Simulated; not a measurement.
**triplet C2H4: levels of theory compared**

Wanted: a comparison of 4 runs (UHSE06/def2-TZVP, UPBE-QIDH/def2-TZVP, USVWN5/def2-TZVP, UCCSD(T)/def2-TZVP) of triplet C2H4. 

Program for the calculation: unnamed code.

43 further runs of the same task are left out: 43 set aside as unsound or not needed.

**Experimental background.**

Ethylene is a planar molecule of D₂h symmetry, its two CH₂ groups joined by a σ and a π bond, and the spin–spin couplings map this framework. They were measured by ¹³C NMR on gaseous, doubly enriched ¹³C₂H₄ at room temperature and extrapolated to zero density. The one-bond couplings are ¹J(C,C) = 67.92 ± 0.02 Hz and ¹J(C,H) = 156.03 ± 0.02 Hz, and ²J(C,H) is −2.55 Hz [1]. Between protons the coupling is 2.53 Hz within a CH₂ group, 11.81 Hz cis and 19.18 Hz trans across the double bond, each ± 0.02 Hz [1]. The absolute shieldings of the isolated molecule, referenced to external liquid TMS, are 64.367 ± 0.003 ppm for ¹³C and 25.462 ± 0.002 ppm for ¹H [1].

The molecular symmetry divides the vibrations into infrared-active and infrared-inactive sets. Gas-phase fundamentals quoted from earlier work include the active modes ν₇ (CH₂ wag) at 949.3, ν₁₂ (CH₂ scissoring) at 1443.5, ν₁₁ (CH stretch) at 2988.7 and ν₉ (CH stretch) at 3105.5 cm⁻¹, and the inactive ν₈ at 943 and ν₃ (scissoring) at 1342 cm⁻¹ [4]. Anharmonicity is decisive for the CH stretches, whose harmonic wavenumbers lie higher by roughly 150 cm⁻¹.

Condensed surroundings move these bands unevenly. For ethylene held in a type I clathrate hydrate at 6 K, tentative assignments put ν₇ at 949.54, a component of ν₁₂ at 1434.79, ν₁₁ at 2974.33 and ν₉ at 3090.16 cm⁻¹ [4]. The wag is thus almost unmoved, while the CH stretches fall by 14–15 cm⁻¹. Bands tentatively given to ν₈ (937.25), ν₄ (1023.79), ν₆ (1222.66) and ν₃ (1338.13 cm⁻¹) also appear there [4], presumably because the water cage lowers the symmetry. Ethylene formed by adding hydrogen atoms to C₂H₂ ice at 10 K shows ν₇ at 956 and ν₁₂ at 1437 cm⁻¹ in reflection–absorption spectra [3]; the wag is here about 7 cm⁻¹ above its gas value.

Ethylene gas flowing in argon over activated carbon gave bands at 950, 1420, 2970 and 3129 cm⁻¹ [5]. The first agrees with ν₇. The others lie 19–24 cm⁻¹ from the nearest infrared-active gas-phase fundamentals listed here, possibly because they mark maxima of rotational envelopes, and are doubtful as band origins.

The π electrons give rise to the first strong absorption in the vacuum ultraviolet. At 1 mbar, ethylene gas shows a doublet with peaks at 172.8 and 174.1 nm [6], or 7.1–7.2 eV. The peaks stand on a continuum, and added argon shifts them to the red [6]. They fall where the π→3s Rydberg transition is known to begin, overlapping the broad π→π* band, so neither is a vertical π→π* energy.

Although it has no dipole moment, the neutral molecule binds a positron: resonant annihilation in low-pressure gas gives a binding energy of 20 ± 10 meV, the wide error bar reflecting additional uncertainties in the measurement [2].

Sources

[1] "Gas-Phase Studies of NMR Shielding and Indirect Spin–Spin Coupling in 13C-Enriched Ethane and Ethylene" (2024, doi:10.3390/molecules29184460)
[2] "Effect of chlorination on positron binding to hydrocarbons: experiment and theory" (2021, arXiv:2104.05338)
[3] "Formation of complex molecules in translucent clouds: Acetaldehyde, vinyl alcohol, ketene, and ethanol via nonenergetic processing of C2H2 ice" (2020, arXiv:2002.06971)
[4] "Infrared spectroscopy of clathrate hydrates for planetary science: the ethylene case" (2021, arXiv:2104.07107)
[5] "Ethylene Elimination Using Activated Carbons Obtained from Baru (Dipteryx alata vog.) Waste and Impregnated with Copper Oxide" (2024, doi:10.3390/molecules29122717)
[6] "Absorption spectroscopy of xenon and ethylene-noble gas mixtures at high pressure: Towards Bose-Einstein condensation of vacuum ultraviolet photons" (2016, arXiv:1608.00502)

The runs below aren't set against these values.

### Step 1. The system as given

C2H4 has 6 atoms, charge 0, and is taken as a triplet. As SMILES of the parent species, `C=C`. The coordinates come from a PBE0-D4/def2-TZVP relaxation. That shape belongs to the parent species and isn't relaxed for this state.

Bond lengths: C1–C2 1.323 Å, C1–H3 1.085 Å, C1–H4 1.085 Å, C2–H5 1.085 Å, C2–H6 1.085 Å. Angles: C1–C2–H5 121.7°, C1–C2–H6 121.7°, C2–C1–H3 121.7°, C2–C1–H4 121.7°, H5–C2–H6 116.7°, H3–C1–H4 116.7°.

### Step 2. A single-point energy at UHSE06/def2-TZVP (run 1)

Contents of input.yaml:

```yaml
crystal:
  periodic: [false, false, false]
  atoms:
    - {symbol: C, position_ang: [-0.087440, -0.639940, -0.142820]}
    - {symbol: C, position_ang: [0.087490, 0.639940, 0.142810]}
    - {symbol: H, position_ang: [0.031980, -1.412740, 0.608940]}
    - {symbol: H, position_ang: [-0.357440, -0.969100, -1.140500]}
    - {symbol: H, position_ang: [-0.032090, 1.412740, -0.608910]}
    - {symbol: H, position_ang: [0.357510, 0.969090, 1.140480]}
basis:
  gaussian: {orbitals: def2-TZVP}
accuracy: high
output: {orbitals: {seedname: orbitals}}
hamiltonian: {xc: hse06}
magnetization: {spin_polarized: true, initial_magnetization: 2}
```

Started as:

```bash
$ dft run input.yaml --threads 1 --pin off --max-ram 3480MiB --events-out events.jsonl --progress --plain --runs-dir runs
```

Output:

```text
Warning: RAYON_NUM_THREADS=1 ignored (pool sized by the plan → 1); use --threads N
Functional definition: HSE06
  name "HSE06"
  parameter a = 0.25
  parameter omega = 0.11/bohr
  exchange = pbe_x - a*pbe_x_sr(omega) + a*exact_x_sr(omega)
  correlation = pbe_c
1577 factors; integrals over basis functions are off by at most 3.5e-9 eV
72 factors; integrals over basis functions are off by at most 2.3e-9 eV
mean field evaluation 1: about -2126.8757 eV, gradient 3.2e1 eV
mean field evaluation 2: about -2125.2495 eV, gradient 3.5e1 eV
mean field evaluation 4: about -2131.9139 eV, gradient 3.5e-1 eV
mean field evaluation 8: about -2131.9136 eV, gradient 1.5e-2 eV
mean field evaluation 16: about -2131.9136 eV, gradient 9.9e-7 eV
mean field -2131.91355372 eV, -78.3463780361 hartree, gradient 8.7e-8 eV, S^2 2.008243; 0 other end points of the search recorded, 0 dependent functions left out
reference -2131.91355694 eV, -78.3463781545 hartree; 9, 7 occupied and 77, 79 virtual orbitals, 1577 factors
Total energy: -2131.91355694 eV, -78.3463781545 hartree
```

Run time: 4.5 s. Hardware: 1 thread of Arm Neoverse V2, shared host; peak memory 0.24 GiB.

### Step 3. The energy at UPBE-QIDH/def2-TZVP (run 2)

Contents of molecule.yaml:

```yaml
crystal:
  periodic: [false, false, false]
  atoms:
    - {symbol: C, position_ang: [-0.087440, -0.639940, -0.142820]}
    - {symbol: C, position_ang: [0.087490, 0.639940, 0.142810]}
    - {symbol: H, position_ang: [0.031980, -1.412740, 0.608940]}
    - {symbol: H, position_ang: [-0.357440, -0.969100, -1.140500]}
    - {symbol: H, position_ang: [-0.032090, 1.412740, -0.608910]}
    - {symbol: H, position_ang: [0.357510, 0.969090, 1.140480]}
basis:
  gaussian: {orbitals: def2-TZVP}
magnetization: {spin_polarized: true, initial_magnetization: 2}
hamiltonian: {xc: {name: PBE-QIDH}}
correlation: {frozen_orbitals: {C: 1, H: 0}}
accuracy: high
output: {orbitals: {seedname: orbitals}}
```

Started as:

```bash
$ dft run molecule.yaml --threads 1 --pin off --max-ram 3480MiB --events-out events.jsonl --progress --plain --runs-dir runs
```

Output, cut to the lines that bear on the results:

```text
Warning: RAYON_NUM_THREADS=1 ignored (pool sized by the plan → 1); use --threads N
Functional definition: PBE-QIDH
  name "PBE-QIDH"
[...]
1577 factors; integrals over basis functions are off by at most 3.5e-9 eV
[...]
mean field -2128.75645183 eV, -78.2303566818 hartree, gradient 8.0e-8 eV, S^2 2.013288; 0 other end points of the search recorded, 0 dependent functions left out
2 core orbitals not correlated: weight in the atoms' cores, before any rotation towards them, 1.000 or more for the frozen orbitals, at most 0.000 for the correlated occupied ones
reference -2128.75645283 eV, -78.2303567185 hartree; 7, 5 occupied and 77, 79 virtual orbitals, 1577 factors
second order -8.44789690 eV of doubles, -0.00000000 eV of singles
Total energy: -2131.57241846 eV, -78.3338415468 hartree
```

Run time: 5.1 s. Hardware: 1 thread of Arm Neoverse V2, shared host; peak memory 0.23 GiB.

Run 3 isn't shown in full; the table further down has it.

### Step 4. A single-point energy at UCCSD(T)/def2-TZVP (run 4)

input.yaml, as its differences from that of step 2:

```diff
@@ -10,6 +10,12 @@
 basis:
-  gaussian: {orbitals: def2-TZVP}
+  gaussian:
+    orbitals: def2-TZVP
+correlation:
+  method: ccsd_t
+  frozen_orbitals: {C: 1, H: 0}
+scf:
+  omitted_lower_state_checks: [cluster_reference, increment]
 accuracy: high
-output: {orbitals: {seedname: orbitals}}
-hamiltonian: {xc: hse06}
-magnetization: {spin_polarized: true, initial_magnetization: 2}
+magnetization:
+  spin_polarized: true
+  initial_magnetization: 2
```

Started as:

```bash
$ dft run input.yaml --threads 1 --pin off --max-ram 3480MiB --events-out events.jsonl --progress --plain --runs-dir runs
```

Output, cut to the lines that bear on the results:

```text
Warning: RAYON_NUM_THREADS=1 ignored (pool sized by the plan → 1); use --threads N
Functional definition: HF
  name "HF"
[...]
1577 factors; integrals over basis functions are off by at most 3.5e-9 eV
[...]
mean field -2120.80105252 eV, -77.9380011495 hartree, gradient 8.2e-9 eV, S^2 2.020337; 0 other end points of the search recorded, 0 dependent functions left out
2 core orbitals not correlated: weight in the atoms' cores, before any rotation towards them, 1.000 or more for the frozen orbitals, at most 0.000 for the correlated occupied ones
reference -2120.80105252 eV, -77.9380011495 hartree; 7, 5 occupied and 77, 79 virtual orbitals, 1577 factors
second order -7.53492285 eV of doubles, -0.00000000 eV of singles
cycle   1  -8.20582715 eV  change   -6.7e-1 eV  update   5.2e-2
[...]
cycle  23  -8.46029302 eV  change  -4.8e-10 eV  update  9.4e-10
perturbative correction -0.24646283 eV, -0.0090573418 hartree
Total energy: -2129.50780837 eV, -78.2579685252 hartree
Checks for a lower state left out: cluster_reference, increment
```

It took 22 s on 1 thread of Arm Neoverse V2, shared host; peak memory 0.91 GiB.

### Step 5. The series

| run | level | frozen core orbitals | energy (Eh) | HOMO energy (eV) | ⟨S²⟩ | wall time |
| --- | --- | --- | --- | --- | --- | --- |
| 1 | UHSE06/def2-TZVP | – | -78.346378 | -3.10 | 2.008 | 4.5 s |
| 2 | UPBE-QIDH/def2-TZVP | 2 | -78.333842 | -5.49 | 2.013 | 5.1 s |
| 3 | USVWN5/def2-TZVP | – | -77.673907 | -2.27 | 2.004 | 2.2 s |
| 4 | UCCSD(T)/def2-TZVP | 2 | -78.257969 | – | 2.020 | 22 s |

### Step 6. Results

| quantity | value |
| --- | --- |
| run 4: total energy | -78.25797 Eh |
| run 4: correlation energy (2 core orbitals frozen) | -320.0 mEh |
| run 4: (T) correction | -9.06 mEh |
| run 4: ⟨S²⟩ of the reference determinant | 2.020 |
| run 4: T1 diagnostic | 0.009 |

In words: Totals of different functionals can't be ranked against each other. All runs together took 34 s, the longest 22 s.
